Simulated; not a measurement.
According to HSE06 (plane waves, PAW), CrO₂ in the rutile structure (P4_2/mnm) relaxes to a = 4.368 Å, c = 2.923 Å. Cr has 6 nearest neighbours from 1.85 Å (octahedral); O has 3 nearest neighbours from 1.85 Å (trigonal planar).

Electronic character: no gap, with almost no states at the Fermi level (zero-gap or semimetallic). The magnetic state found is ferromagnetic. The net moment is 0.67 μB per atom.

Bader charges are Cr +2.15, O -1.08 e.

Measured, for comparison: gap (eV) 0.00 [metal; temperature not stated; as given in Steven P. Lewis, Philip B. Allen, Taizo Sasaki, Physical review. B, Condensed matter (1997), arXiv:mtrl-th/9608006] against 0.00; a (Å) 4.419 [room temperature; as given in Zenji Hiroi, Progress in Solid State Chemistry (2015), arXiv:1503.02262] against 4.368; c (Å) 2.915 [room temperature; as given in Zenji Hiroi, Progress in Solid State Chemistry (2015), arXiv:1503.02262] against 2.923. The calculation is for a static lattice.

Symmetry was held in the HSE06 relaxation. The final state is ferromagnetic, chosen from 5 collinear starts compared on coarse meshes with r²SCAN (ties went to the first, and starts can fall back to one state), not a proven ground state. Textbook magnetic order: ferromagnetic. Other orbital occupations within this spin state were not tried. For itinerant 3d metals, meta-GGAs of the SCAN family and hybrids are commonly reported to give too large moments. The hybrid run found no gap, on a coarse k-mesh.

Potentials: the later of the program's two PAW sets.
